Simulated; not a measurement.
**NH₄ (doublet): one geometry, many settings at distance N1–H4 along a hydrogen transfer = 1.240 Å**

What do other methods and options give for NH₄ (doublet) at this geometry, and how long do they take?

Program: an electronic-structure code, Gaussian basis. Level of theory: the settings change from run to run. These are calculated values, not measurements.

6 further runs of the same task are left out: 1 for a mislabelled method, 5 that didn't finish.

## (1) The system

The geometry derives from fragments relaxed apart (PBE0/def2-TZVP) and kept rigid, so it is no stationary point. A hydrogen atom is moved between rigid fragments.

5 atoms, charge 0, spin multiplicity 2.

Atoms are counted from 1 here; the program's logs count them from 0.

Bond lengths: N1–H2 1.012 Å, N1–H3 1.012 Å, N1–H4 1.240 Å, H4–H5 0.783 Å. Angles: H2–N1–H3 107.1°, H2–N1–H4 107.1°, H3–N1–H4 107.1°, N1–H4–H5 180.0°.

## (2) CASCI(3,9)/6-31G

The input, in.yaml:

```yaml
crystal:
  periodic: [false, false, false]
  atoms:
    - {symbol: N, position_ang: [-0.149105, -0.031601, -0.049186]}
    - {symbol: H, position_ang: [-0.446385, 0.936233, -0.049186]}
    - {symbol: H, position_ang: [-0.446384, -0.433900, 0.831073]}
    - {symbol: H, position_ang: [1.090895, -0.031600, -0.049187]}
    - {symbol: H, position_ang: [1.873895, -0.031600, -0.049187]}
basis:
  gaussian: {orbitals: 6-31G}
magnetization: {spin_polarized: false, initial_magnetization: 1}
correlation: {active_space: {window: {electrons: 3, orbitals: 9}, fixed_orbitals: true, states: [{multiplicity: 2, weights: [1, 1]}]}}
accuracy: high
```

Launch:

```bash
dft run in.yaml --threads 1 --pin off --events-out ev --progress --plain --max-ram 2393MiB
```

The program printed:

```text
Functional definition: HF
  name "HF"
  cite "Fock, Z. Phys. 61, 126 (1930) doi:10.1007/BF01340294"
  parent pbe
  exchange = exact_x
  correlation = 0
404 factors; integrals over basis functions are off by at most 3.5e-9 eV
mean field evaluation 1: about -1539.0955 eV, gradient 2.0e1 eV
mean field evaluation 2: about -1539.0943 eV, gradient 2.0e1 eV
mean field evaluation 4: about -1540.2301 eV, gradient 1.7e0 eV
mean field evaluation 8: about -1540.2682 eV, gradient 2.9e-2 eV
mean field evaluation 16: about -1540.2683 eV, gradient 2.8e-8 eV
mean field -1540.26825364 eV, -56.6038142900 hartree, gradient 2.8e-8 eV, S^2 0.750000; 0 other end points of the search recorded, 0 dependent functions left out
reference -1540.26825364 eV, -56.6038142900 hartree; 6, 5 occupied and 11, 12 virtual orbitals, 404 factors
state -1540.69645648 eV, -56.6195504542 hartree
state -1538.21029331 eV, -56.5281856427 hartree
Total energy: -1539.45337489 eV, -56.5738680484 hartree
```

It took 0.12 s on 1 thread of Arm Neoverse V1, shared host.

From the report: 182 determinants; active occupations (of the averaged states) 1.49, 1.49, 0.01, 0.01, 0.00, 0.00, 0.00, 0.00, 0.00.

## (3) MRCISD+Q(1,2)/STO-3G

Changes to in.yaml since step 2:

```diff
@@ -9,5 +9,4 @@
 basis:
-  gaussian: {orbitals: 6-31G}
+  gaussian: {orbitals: STO-3G}
 magnetization: {spin_polarized: false, initial_magnetization: 1}
-correlation: {active_space: {window: {electrons: 3, orbitals: 9}, fixed_orbitals: true, states: [{multiplicity: 2, weights: [1, 1]}]}}
-accuracy: high
+correlation: {method: fic_mrcisd_q, electrons: all, active_space: {window: {electrons: 1, orbitals: 2}}}
```

The command is unchanged.

The program printed, cut to the lines that bear on the results:

```text
Functional definition: HF
  name "HF"
  cite "Fock, Z. Phys. 61, 126 (1930) doi:10.1007/BF01340294"
  parent pbe
[...]
113 factors; integrals over basis functions are off by at most 2.7e-5 eV
[...]
mean field -1520.83600087 eV, -55.8896921723 hartree, gradient 4.8e-6 eV, S^2 0.750000; 0 other end points of the search recorded, 0 dependent functions left out
reference -1520.83600087 eV, -55.8896921723 hartree; 6, 5 occupied and 3, 4 virtual orbitals, 113 factors
state -1520.83600087 eV, -55.8896921723 hartree
contracted CI cycle   1: correlation 0.00000000 eV, 0.0000000000 hartree, residual 1.03e1 eV
contracted CI cycle   2: correlation -1.95221590 eV, -0.0717426111 hartree, residual 2.18e0 eV
contracted CI cycle   3: correlation -2.04788650 eV, -0.0752584409 hartree, residual 5.31e-1 eV
contracted CI cycle   4: correlation -2.05490228 eV, -0.0755162658 hartree, residual 1.84e-1 eV
contracted CI cycle   5: correlation -2.05595068 eV, -0.0755547940 hartree, residual 8.00e-2 eV
contracted CI cycle   6: correlation -2.05615476 eV, -0.0755622936 hartree, residual 5.08e-2 eV
contracted CI cycle   7: correlation -2.05621746 eV, -0.0755645980 hartree, residual 2.14e-2 eV
contracted CI cycle   8: correlation -2.05622448 eV, -0.0755648560 hartree, residual 7.72e-3 eV
contracted CI cycle   9: correlation -2.05622503 eV, -0.0755648762 hartree, residual 1.80e-3 eV
contracted CI cycle  10: correlation -2.05622507 eV, -0.0755648775 hartree, residual 4.78e-4 eV
state -1520.83600087 eV, -55.8896921723 hartree; corrected -1522.99147357 eV, -55.9689043331 hartree
WARN: 1 active orbitals are nearly empty or full. The corrections depend on them more than the energy does, and are more stable in an active space without them
Total energy: -1522.99147357 eV, -55.9689043331 hartree
```

It took 0.18 s on 1 thread of Arm Neoverse V1, shared host.

From the report: 2 determinants; active occupations 1.00, 0.00. The report marks this result as in doubt.

## (4) FCI/STO-3G

Changes to in.yaml since step 3:

```diff
@@ -9,4 +9,6 @@
 basis:
-  gaussian: {orbitals: STO-3G}
+  gaussian: {orbitals: STO-3G, fitting: {mean_field: def2-universal-jkfit}, point_charges: [{charge: -0.50, position_ang: [6.500, 0.623, 0.970]}]}
 magnetization: {spin_polarized: false, initial_magnetization: 1}
-correlation: {method: fic_mrcisd_q, electrons: all, active_space: {window: {electrons: 1, orbitals: 2}}}
+correlation: {method: fci, electrons: all}
+accuracy: high
+output: {forces: true}
```

The command is unchanged.

The program printed, cut to the lines that bear on the results:

```text
Functional definition: HF
  name "HF"
  cite "Fock, Z. Phys. 61, 126 (1930) doi:10.1007/BF01340294"
  parent pbe
[...]
149 factors; integrals over basis functions are off by at most 4.4e-3 eV
[...]
mean field -1520.80498269 eV, -55.8885522753 hartree, gradient 2.6e-8 eV, S^2 0.750000; 0 other end points of the search recorded, 0 dependent functions left out
reference -1520.80498269 eV, -55.8885522753 hartree; 6, 5 occupied and 3, 4 virtual orbitals, 149 factors
state -1522.95045083 eV, -55.9673967751 hartree
[...]
Total energy: -1522.95045083 eV, -55.9673967751 hartree
Atom 0 at    -0.149105    -0.031601    -0.049186 Å, force    -2.266504    -2.580533    -4.016757 eV/Å
Atom 1 at    -0.446385     0.936233    -0.049186 Å, force    -0.653719     3.098652     0.714211 eV/Å
Atom 2 at    -0.446384    -0.433900     0.831073 Å, force    -0.653739    -0.638466     3.115226 eV/Å
Atom 3 at     1.090895    -0.031600    -0.049187 Å, force     1.285100    -0.126016    -0.196142 eV/Å
Atom 4 at     1.873895    -0.031600    -0.049187 Å, force     2.284102     0.241465     0.375838 eV/Å
Dipole moment:    -0.139095     0.182041     0.283350 e Å
```

It took 0.24 s on 1 thread of Arm Neoverse V1, shared host.

From the report: 10,584 determinants.

## (5) CCSD on ROHF/def2-TZVP

The input, in.yaml:

```yaml
crystal:
  periodic: [false, false, false]
  atoms:
    - {symbol: N, position_ang: [-0.149105, -0.031601, -0.049186]}
    - {symbol: H, position_ang: [-0.446385, 0.936233, -0.049186]}
    - {symbol: H, position_ang: [-0.446384, -0.433900, 0.831073]}
    - {symbol: H, position_ang: [1.090895, -0.031600, -0.049187]}
    - {symbol: H, position_ang: [1.873895, -0.031600, -0.049187]}
basis:
  gaussian: {orbitals: def2-TZVP, point_charges: [{charge: -0.50, position_ang: [6.316, 0.915, -0.987]}]}
magnetization: {spin_polarized: false, initial_magnetization: 1}
correlation: {method: ccsd, electrons: outside_noble_gas}
scf: {omitted_lower_state_checks: [cluster_reference]}
```

The command is unchanged.

The program printed, cut to the lines that bear on the results:

```text
Functional definition: HF
  name "HF"
  cite "Fock, Z. Phys. 61, 126 (1930) doi:10.1007/BF01340294"
  parent pbe
[...]
395 factors; integrals over basis functions are off by at most 1.3e-3 eV
[...]
mean field -1541.77055389 eV, -56.6590228059 hartree, gradient 1.8e-6 eV, S^2 0.750000; 0 other end points of the search recorded, 0 dependent functions left out
1 core orbitals not correlated: weight in the atoms' cores, before any rotation towards them, 1.000 or more for the frozen orbitals, at most 0.000 for the correlated occupied ones
reference -1541.77055389 eV, -56.6590228059 hartree; 5, 4 occupied and 49, 50 virtual orbitals, 395 factors
second order -6.39478021 eV of doubles, -0.15986042 eV of singles
cycle   1  -6.85630421 eV  change   -3.0e-1 eV  update   5.9e-2
[...]
cycle  11  -7.09863769 eV  change    7.5e-7 eV  update   9.7e-6
Total energy: -1548.86919158 eV, -56.9198929292 hartree
Checks for a lower state left out: cluster_reference
```

It took 1.1 s on 1 thread of Arm Neoverse V1, shared host.

From the report: correlation -7.0986 eV; T1 0.028; largest double amplitude 0.04.

## (6) NEVPT2(3,9)/6-31G

Changes to in.yaml since step 5:

```diff
@@ -9,5 +9,4 @@
 basis:
-  gaussian: {orbitals: def2-TZVP, point_charges: [{charge: -0.50, position_ang: [6.316, 0.915, -0.987]}]}
+  gaussian: {orbitals: 6-31G}
 magnetization: {spin_polarized: false, initial_magnetization: 1}
-correlation: {method: ccsd, electrons: outside_noble_gas}
-scf: {omitted_lower_state_checks: [cluster_reference]}
+correlation: {method: sc_nevpt2, electrons: outside_noble_gas, active_space: {window: {electrons: 3, orbitals: 9}, states: [{multiplicity: 2, weights: [1, 0.5]}]}}
```

Same command.

The program printed:

```text
Functional definition: HF
  name "HF"
  cite "Fock, Z. Phys. 61, 126 (1930) doi:10.1007/BF01340294"
  parent pbe
  exchange = exact_x
  correlation = 0
393 factors; integrals over basis functions are off by at most 4.0e-8 eV
mean field evaluation 1: about -1539.0955 eV, gradient 2.0e1 eV
mean field evaluation 2: about -1539.0943 eV, gradient 2.0e1 eV
mean field evaluation 4: about -1540.2301 eV, gradient 1.7e0 eV
mean field evaluation 8: about -1540.2682 eV, gradient 2.9e-2 eV
mean field -1540.26825362 eV, -56.6038142891 hartree, gradient 2.4e-6 eV, S^2 0.750000; 0 other end points of the search recorded, 0 dependent functions left out
reference -1540.26825362 eV, -56.6038142891 hartree; 6, 5 occupied and 11, 12 virtual orbitals, 393 factors
state -1540.86171341 eV, -56.6256235342 hartree
state -1538.67929419 eV, -56.5454211074 hartree
state -1540.86171341 eV, -56.6256235342 hartree; corrected -1543.59814030 eV, -56.7261853677 hartree
state -1538.67929419 eV, -56.5454211074 hartree; corrected -1541.22529378 eV, -56.6389848663 hartree
Total energy: -1542.80719146 eV, -56.6971185339 hartree
```

Run time: 1.5 s. Hardware: 1 thread of Arm Neoverse V1, shared host.

From the report: 232 determinants; active occupations (of the averaged states) 1.65, 1.32, 0.01, 0.01, 0.00, 0.00, 0.00, 0.00, 0.00.

## (7) BCCD on ROHF/def2-mTZVP

Changes to in.yaml since step 6:

```diff
@@ -9,4 +9,6 @@
 basis:
-  gaussian: {orbitals: 6-31G}
+  gaussian: {orbitals: def2-mTZVP}
 magnetization: {spin_polarized: false, initial_magnetization: 1}
-correlation: {method: sc_nevpt2, electrons: outside_noble_gas, active_space: {window: {electrons: 3, orbitals: 9}, states: [{multiplicity: 2, weights: [1, 0.5]}]}}
+correlation: {method: bccd, electrons: all}
+scf: {omitted_lower_state_checks: [cluster_reference]}
+output: {forces: true}
```

Same command.

The program printed, cut to the lines that bear on the results:

```text
Functional definition: HF
  name "HF"
  cite "Fock, Z. Phys. 61, 126 (1930) doi:10.1007/BF01340294"
  parent pbe
[...]
301 factors; integrals over basis functions are off by at most 9.8e-4 eV
[...]
mean field -1541.47390440 eV, -56.6481211381 hartree, gradient 2.6e-6 eV, S^2 0.750000; 0 other end points of the search recorded, 0 dependent functions left out
reference -1541.47390440 eV, -56.6481211381 hartree; 6, 5 occupied and 25, 26 virtual orbitals, 301 factors
second order -5.45198149 eV of doubles, -0.15341556 eV of singles
cycle   1  -5.96850438 eV  change   -3.6e-1 eV  update   6.3e-2
[...]
cycle  14  -6.19230733 eV  change    1.9e-6 eV  update   7.8e-7
[...]
Total energy: -1547.66621172 eV, -56.8756842350 hartree
Atom 0 at    -0.149105    -0.031601    -0.049186 Å, force    -1.579606    -0.610387    -0.950072 eV/Å
Atom 1 at    -0.446385     0.936233    -0.049186 Å, force     0.184858     0.615157     0.154757 eV/Å
Atom 2 at    -0.446384    -0.433900     0.831073 Å, force     0.184858    -0.114948     0.623822 eV/Å
Atom 3 at     1.090895    -0.031600    -0.049187 Å, force    -1.750033    -0.038770    -0.060344 eV/Å
Atom 4 at     1.873895    -0.031600    -0.049187 Å, force     2.959923     0.148948     0.231836 eV/Å
Dipole moment:    -0.083095     0.196528     0.305898 e Å
Checks for a lower state left out: cluster_reference
```

Run time: 1.6 s. Hardware: 1 thread of Arm Neoverse V1, shared host.

From the report: correlation -6.1923 eV; largest double amplitude 0.04.

## (8) MRCISD+Q(7,6)/STO-3G

Changes to in.yaml since step 7:

```diff
@@ -9,6 +9,4 @@
 basis:
-  gaussian: {orbitals: def2-mTZVP}
+  gaussian: {orbitals: STO-3G}
 magnetization: {spin_polarized: false, initial_magnetization: 1}
-correlation: {method: bccd, electrons: all}
-scf: {omitted_lower_state_checks: [cluster_reference]}
-output: {forces: true}
+correlation: {method: fic_mrcisd_q, electrons: outside_noble_gas, active_space: {window: {electrons: 7, orbitals: 6}}}
```

Same command.

The program printed, cut to the lines that bear on the results:

```text
Functional definition: HF
  name "HF"
  cite "Fock, Z. Phys. 61, 126 (1930) doi:10.1007/BF01340294"
  parent pbe
[...]
113 factors; integrals over basis functions are off by at most 2.7e-5 eV
[...]
mean field -1520.83600087 eV, -55.8896921723 hartree, gradient 4.8e-6 eV, S^2 0.750000; 0 other end points of the search recorded, 0 dependent functions left out
reference -1520.83600087 eV, -55.8896921723 hartree; 6, 5 occupied and 3, 4 virtual orbitals, 113 factors
state -1522.22061477 eV, -55.9405757947 hartree
contracted CI cycle   1: correlation 0.00000000 eV, 0.0000000000 hartree, residual 6.15e0 eV
contracted CI cycle   2: correlation -0.70349189 eV, -0.0258528503 hartree, residual 1.30e0 eV
contracted CI cycle   3: correlation -0.73839111 eV, -0.0271353727 hartree, residual 2.83e-1 eV
contracted CI cycle   4: correlation -0.74023734 eV, -0.0272032207 hartree, residual 7.47e-2 eV
[...]
state -1522.22061477 eV, -55.9405757947 hartree; corrected -1522.97254192 eV, -55.9682086078 hartree
state -1522.04377743 eV, -55.9340771423 hartree
contracted CI cycle   1: correlation 0.00000000 eV, 0.0000000000 hartree, residual 6.43e0 eV
contracted CI cycle   2: correlation -0.83603345 eV, -0.0307236628 hartree, residual 1.61e0 eV
contracted CI cycle   3: correlation -0.89343057 eV, -0.0328329680 hartree, residual 3.49e-1 eV
contracted CI cycle   4: correlation -0.89658343 eV, -0.0329488335 hartree, residual 1.23e-1 eV
contracted CI cycle   5: correlation -0.89695721 eV, -0.0329625695 hartree, residual 3.20e-2 eV
contracted CI cycle   6: correlation -0.89697353 eV, -0.0329631693 hartree, residual 5.32e-3 eV
contracted CI cycle   7: correlation -0.89697403 eV, -0.0329631875 hartree, residual 9.57e-4 eV
state -1522.04377743 eV, -55.9340771423 hartree; corrected -1522.96264816 eV, -55.9678450189 hartree
state -1522.22061477 eV, -55.9405757947 hartree; corrected -1522.97254192 eV, -55.9682086078 hartree
Total energy: -1522.97254192 eV, -55.9682086078 hartree
```

Wall time 0.84 s (1 thread of Arm Neoverse V1, shared host).

From the report: 300 determinants; active occupations 2.00, 1.98, 1.97, 1.00, 0.03, 0.02.

## (9) CCSDT(Q) on UHF/STO-3G

Changes to in.yaml since step 8:

```diff
@@ -10,3 +10,4 @@
   gaussian: {orbitals: STO-3G}
-magnetization: {spin_polarized: false, initial_magnetization: 1}
-correlation: {method: fic_mrcisd_q, electrons: outside_noble_gas, active_space: {window: {electrons: 7, orbitals: 6}}}
+magnetization: {spin_polarized: true, initial_magnetization: 1}
+correlation: {method: ccsdt_q, electrons: all}
+output: {forces: true}
```

Launched as before.

The program printed, cut to the lines that bear on the results:

```text
Functional definition: HF
  name "HF"
  cite "Fock, Z. Phys. 61, 126 (1930) doi:10.1007/BF01340294"
  parent pbe
[...]
124 factors; integrals over basis functions are off by at most 2.4e-8 eV
[...]
mean field -1521.03988183 eV, -55.8971846593 hartree, gradient 2.1e-6 eV, S^2 0.771868; 1 other end points of the search recorded, 0 dependent functions left out
determinant -1521.03988183 eV, -55.8971846593 hartree, with singles and doubles -1522.95854195 eV, -55.9676941183 hartree
determinant -1518.38160815 eV, -55.7994949036 hartree, with singles and doubles -1520.21997769 eV, -55.8670537382 hartree
reference -1521.03988183 eV, -55.8971846593 hartree; 6, 5 occupied and 3, 4 virtual orbitals, 124 factors
second order -1.32180661 eV of doubles, -0.00000000 eV of singles
cycle   1  -1.68698883 eV  change   -3.7e-1 eV  update   4.6e-2
[...]
cycle  13  -1.92745950 eV  change   -4.6e-7 eV  update   5.4e-7
perturbative correction -0.00106178 eV, -0.0000390197 hartree
[...]
Total energy: -1522.96840311 eV, -55.9680565092 hartree
Atom 0 at    -0.149105    -0.031601    -0.049186 Å, force    -2.294622    -2.549650    -3.968555 eV/Å
Atom 1 at    -0.446385     0.936233    -0.049186 Å, force    -0.711564     3.108869     0.696171 eV/Å
Atom 2 at    -0.446384    -0.433900     0.831073 Å, force    -0.711562    -0.659087     3.116942 eV/Å
Atom 3 at     1.090895    -0.031600    -0.049187 Å, force     1.480068    -0.158143    -0.246153 eV/Å
Atom 4 at     1.873895    -0.031600    -0.049187 Å, force     2.237680     0.258011     0.401595 eV/Å
Dipole moment:    -0.177619     0.182663     0.284317 e Å
```

Wall time 3.7 s (1 thread of Arm Neoverse V1, shared host).

From the report: ⟨S²⟩ of the determinant 0.772 (pure doublet: 0.75); correlation -1.9285 eV; T1 0.009; largest double amplitude 0.07.

## (10) The runs in one table

 † marks a result that the program doubts.

```
                                         level         correlated  functions  energy (eV)    time
     CASCI(3,9)/6-31G (mean of several states)                            17   -1539.4534  0.12 s
                        MRCISD+Q(1,2)/STO-3G †                all          9   -1522.9915  0.18 s
            FCI/STO-3G (beside a point charge)                all          9   -1522.9505  0.24 s
CCSD on ROHF/def2-TZVP (beside a point charge)  outside noble gas         55   -1548.8692   1.1 s
    NEVPT2(3,9)/6-31G (mean of several states)  outside noble gas         17   -1542.8072   1.5 s
                       BCCD on ROHF/def2-mTZVP                all         31   -1547.6662   1.6 s
                          MRCISD+Q(7,6)/STO-3G  outside noble gas          9   -1522.9725  0.84 s
                        CCSDT(Q) on UHF/STO-3G                all          9   -1522.9684   3.7 s
```

## (11) Outcome

| quantity | value |
| --- | --- |
| runs | 8 |
| quickest | CASCI(3,9)/6-31G (mean of several states), 0.12 s |
| slowest | CCSDT(Q) on UHF/STO-3G, 3.7 s |

**Reading.** Total energies in different bases, with other cores or another treatment of relativity can't be set against each other. CCSDT(Q) on UHF/STO-3G took 31 times as long as CASCI(3,9)/6-31G (mean of several states); the jobs differ in more than the method.
